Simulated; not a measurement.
An unnamed-code run. Input:

Unnamed-code input:
```yaml
crystal:
  lattice:
    - [0.0, 2.8110279126, 2.8110279126]
    - [2.8110279126, 0.0, 2.8110279126]
    - [2.8110279126, 2.8110279126, 0.0]
  atoms:
    - { symbol: Ge, position: [0.5, 0.5, 0.5] }
    - { symbol: Ge, position: [0.75, 0.75, 0.75] }
kpoints:
  mp_grid: { grid: [13, 13, 13] }
  band_path:
    path:
      - [[0.0, 0.0, 0.0], [0.5, 0.0, 0.5], [0.625, 0.25, 0.625]]  # Γ-X-U
      - [[0.375, 0.375, 0.75], [0.0, 0.0, 0.0], [0.5, 0.5, 0.5], [0.5, 0.25, 0.75], [0.5, 0.0, 0.5]]  # K-Γ-L-W-X
    npoints: 18
basis: { xc_grid: 2 }
hamiltonian:
  xc: lda
  pseudopotentials: { kind: paw }
scf:
  n_extra_bands: 8
  convergence: { dr2_threshold: 0.0000000001 }
  occupations: { method: gaussian, width: 0.05 }
checkpoint: { write: metal.run }
output:
  forces: true
  stress: true
  eigenvalues: true
  cutoff_correction: 700 eV
  dos:
    e_range: [-15.0, 12.0]
    de: 0.05
    nscf_kmesh: { grid: [19, 19, 19] }
    projected: { site_lists: { cell: [Ge] } }
```

Output (shortened):

```
Pseudopotentials: kind: paw
Pseudopotential: Ge, paw, valence charge 14
Functional definition: SPW92
Crystal: 2 atoms, lattice volume = 44.425 Å³
Basis set: ecut = 420 eV, 893 PW (Γ), exchange–correlation on 54×54×54 points (8 copies of the dense FFT grid, shifted against one another)
Bands: 22, of which v1, the nominal top of the filled ones, is band 14 counted from 1 (13 counted from 0)
Symmetry: 48 space group operations
Space group: Fd-3m (ITA 227), of the structure as read, at distance tolerance 3.5e-5 Å
k-points: 84 of 2197
PAW frozen core: Ge, regenerated for the run's functional, and the local potential with it
Initial wavefunctions: pseudopotential atomic-orbital guess
Eigensolver: davidson
Functional: x = slater, c = lda
SCF iter   1: F=—  HF=-8431.441717 eV  |F-HF|=—  |Δ(HF+E_count)|=         —  Δρ=4.88e-3  dr2=4.27e-3  ethr=1.77e-3  ⟨swp⟩=6.0  Hψ=8901  notcnv=0  defer=7
all-band conjugate gradients solve this SCF's bands
preconditioner: auto → none
SCF iter   2: F=—  HF=-8431.439935 eV  |F-HF|=—  |Δ(HF+E_count)|=   1.78e-3  Δρ=2.60e-3  dr2=1.03e-3  ethr=1.53e-5  ⟨swp⟩=1.1  Hψ=2537  notcnv=0  defer=88
SCF iter   3: F=—  HF=-8431.439951 eV  |F-HF|=—  |Δ(HF+E_count)|=   1.60e-5  Δρ=7.87e-4  dr2=1.35e-4  ethr=3.67e-6  ⟨swp⟩=2.0  Hψ=2427  notcnv=0  defer=88
SCF iter   4: F=—  HF=-8431.439770 eV  |F-HF|=—  |Δ(HF+E_count)|=   1.81e-4  Δρ=2.24e-4  dr2=1.24e-5  ethr=4.83e-7  ⟨swp⟩=2.0  Hψ=2584  notcnv=0  defer=88
SCF iter   5: F=—  HF=-8431.439749 eV  |F-HF|=—  |Δ(HF+E_count)|=   2.11e-5  Δρ=5.55e-5  dr2=5.83e-7  ethr=4.44e-8  ⟨swp⟩=2.0  Hψ=2764  notcnv=0  defer=88
SCF iter   6: F=—  HF=-8431.439748 eV  |F-HF|=—  |Δ(HF+E_count)|=   5.73e-7  Δρ=1.87e-5  dr2=6.70e-8  ethr=2.08e-9  ⟨swp⟩=2.0  Hψ=2429  notcnv=0  defer=88
SCF iter   7: F=—  HF=-8431.439748 eV  |F-HF|=—  |Δ(HF+E_count)|=   6.07e-8  Δρ=2.99e-6  dr2=1.46e-9  ethr=2.39e-10  ⟨swp⟩=2.0  Hψ=2764  notcnv=0  defer=88
SCF iter   8: F=-8431.439748 eV  HF=-8431.439748 eV  |F-HF|=6.37e-11  |Δ(HF+E_count)|=   1.32e-9  Δρ=3.84e-7  dr2=3.22e-11  ethr=1.00e-12  ⟨swp⟩=6.6  Hψ=8383  notcnv=0
SCF 1 converged in 8 iterations: F = -8431.439748 eV  dr2 = 3.22e-11
NSCF: frozen V_eff on 110 k-points
NSCF: frozen V_eff on 220 k-points
SCF converged after 8 iterations
Free energy (F): -8431.439748 eV
Harris-Foulkes:  -8431.439748 eV  (|F-HF|=6.37e-11)
Internal energy: -8431.439705 eV  (E = F + TS)
E sigma→0 (E₀):  -8431.439726 eV
Entropy (-TS):   -0.000043 eV (-0.022 meV/atom)
Estimated correction to a cutoff of 700 eV: -0.003407 eV
Fermi energy:    8.533236 eV
--- Per-component energies (eV) ---
  E_band       = -303.730156
  E_kinetic    = 224.576187
  E_local      = -4924.208838  (includes V_loc(G=0)·N_el)
  E_nonlocal   = 843.441706
  E_hartree    = 2158.791411
  E_xc         = -150.868942
  E_vxc        = -130.852989  (∫ρ·V_xc dr)
  E_paw        = -3882.759826  (= ΣΔE_a)
  E_vpaw       = -634.270156  (= ΣTr[D̂ρ^β])
  E_aug_tail   = 0.000604  (compensation charges beyond the density's cutoff)
  E_ewald      = -2704.228660
  E_core_change = 3.816652  (= ΣΔE_core)
  E_smearing   = -0.000043  (= −TS)
  E_closure    =  0.000000  (closes the sum)
  Σ components = -8431.439748   (vs F -8431.439748, Δ=0.00e0)
  [band-id]    e_kinetic+e_local+e_nonlocal+2·e_hartree+e_vxc+e_vpaw+e_augmentation_tail = -303.730664   (vs E_band -303.730156, Δ=-5.08e-4)
--- Forces (eV/Å), atoms counted from 1 ---
  atom   1  Ge     0.00000000     0.00000000     0.00000000
  atom   2  Ge     0.00000000     0.00000000     0.00000000
  max |Σ_I F_I| component: 3.70e-17 eV/Å
--- Stress (GPa, compression-positive) ---
       -0.003860       0.000000       0.000000
        0.000000      -0.003860       0.000000
        0.000000       0.000000      -0.003860
  P = ⅓ Tr σ = -0.0039 GPa (-0.039 kbar)
  The stress holds the Pulay correction. Without it, at fixed plane waves, as pw.x and ABINIT print it: P = -0.0303 GPa
  The stress includes an estimate of the error left by incomplete SCF convergence (largest component 0.0001 GPa).
--- Band table (eV; the first three rows and the last of 84) ---
  k-point 0: bands = ["-16.4376", "-16.4376", "-16.4376", "-16.3997", "-16.3997", "-16.1779", "-16.1779", "-16.1779", "-16.1635", "-16.1635", "-4.4498", "8.4971", "8.5137", "8.5137", "8.5137", "11.0497", "11.0497", "11.0497", "14.7585", "18.0786", "18.0786", "19.2601"]
  k-point 1: bands = ["-16.4415", "-16.4415", "-16.4366", "-16.3944", "-16.3944", "-16.1842", "-16.1842", "-16.1791", "-16.1580", "-16.1580", "-4.3762", "7.0671", "8.3652", "8.3652", "9.4190", "11.2467", "11.2467", "11.3777", "15.1692", "17.5230", "17.5230", "18.8883"]
  k-point 2: bands = ["-16.4489", "-16.4489", "-16.4337", "-16.3833", "-16.3833", "-16.1941", "-16.1941", "-16.1825", "-16.1501", "-16.1501", "-4.1578", "5.5376", "8.0383", "8.0383", "9.4570", "11.6782", "11.6782", "12.4402", "16.0775", "16.9426", "16.9426", "18.4303"]
  k-point 83: bands = ["-16.4888", "-16.4853", "-16.3523", "-16.3258", "-16.2985", "-16.2749", "-16.2647", "-16.2419", "-16.1098", "-16.1066", "-0.7813", "-0.0160", "4.3251", "4.7921", "12.4919", "12.5023", "12.9609", "14.1694", "18.7727", "19.9585", "21.2000", "22.1677"]
  band table: 22 of 22 bands, residual norms ≤ 1.0e-3 eV
```

Cost: about 24 core-seconds (a rough figure) on shared cores.

The cell was relaxed with LDA under the symmetry of its start. The measured gap is 0.79 eV (static lattice; measured zero-point renormalisation of 52 meV added back; as given in Anna Miglio, Véronique Brousseau-Couture, Emile Godbout et al., npj Computational Materials (2020), arXiv:2011.12765), which this level misses. Scalar-relativistic: spin–orbit coupling is off unless named, which matters more the heavier the elements.

Potentials: the later of the program's two PAW sets.

The unnamed code is a plane-wave DFT program.
